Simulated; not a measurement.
Data sheet: Ir (DFT)

Ir:
```xyz
1
Lattice="0.0000 1.9224 1.9224 1.9224 0.0000 1.9224 1.9224 1.9224 0.0000" Properties=species:S:1:pos:R:3 pbc="T T T"
Ir     0.0000     0.0000     0.0000
```

Space group Fm-3m (No. 225), fcc (Cu type); conventional cell a = b = c = 3.845 Å, α = β = γ = 90.00°.

Method: DFT-r²SCAN with PAW potentials. Structure relaxed to zero pressure with the same functional. Other levels are named where they apply.

### Cell and energy

```yaml
volume_per_atom: 14.21 Å³
density: 22.46 g/cm³
```

### Electronic structure

```yaml
electronic_character: metallic (no gap)
Density of states at the Fermi level: 0.86 states/eV per atom (mean over ±0.08 eV)
Gap with spin–orbit coupling: none (metallic)
```

### Mechanics

```yaml
Bulk modulus (Birch–Murnaghan fit): 378 GPa
Pressure derivative B′: 5.0
Elastic constants (relaxed ions, GPa): C11 = 636, C12 = 250, C44 = 277
mechanical_stability: stable (all eigenvalues of C positive)
hill_bulk_and_shear_moduli: 379 and 240 GPa
Young's modulus: 594 GPa
Poisson's ratio: 0.24
debye_temperature_from_the_elastic_constants: 445 K
```

Measured values beside these (the calculation is for a static lattice, so differences also hold thermal and zero-point effects unless the basis says static lattice):

| quantity | measured | r²SCAN | basis and source |
|---|---|---|---|
| a (Å) | 3.831 | 3.845 | static lattice; 0 K; static lattice: zero-point anharmonic expansion removed; as given in Daniel Mejia-Rodriguez, S. B. Trickey, Physical review. B. (2018), arXiv:1807.09216 |
| B₀ (GPa) | 365 | 378 | static lattice; 0 K; corrected for temperature and zero-point phonon effects; as given in H. Levämäki, M. P. J. Punkkinen, K. Kokko et al., Physical Review B (2014), arXiv:1402.3671 |
| C11 (GPa) | 590 | 636 | temperature not stated; as given in Michael J. Mehl, Dimitrios A. Papaconstantopoulos, Physical review. B, Condensed matter (1996), arXiv:mtrl-th/9602003 |
| C12 (GPa) | 249 | 250 | temperature not stated; as given in Michael J. Mehl, Dimitrios A. Papaconstantopoulos, Physical review. B, Condensed matter (1996), arXiv:mtrl-th/9602003 |
| C44 (GPa) | 262 | 277 | temperature not stated; as given in Michael J. Mehl, Dimitrios A. Papaconstantopoulos, Physical review. B, Condensed matter (1996), arXiv:mtrl-th/9602003 |

Symmetry was held in the r²SCAN relaxation. No spin polarisation was allowed. As this level gives no gap, shear constants depend on the k-mesh and smearing (Fermi–Dirac, 0.1 eV here). Scalar-relativistic: spin–orbit coupling is off unless named, which matters more the heavier the elements.

Potentials: the earlier of the program's two PAW sets. The files were generated under PBE; for other functionals the program regenerates the frozen cores, and for LDA and PBEsol the local potential too.
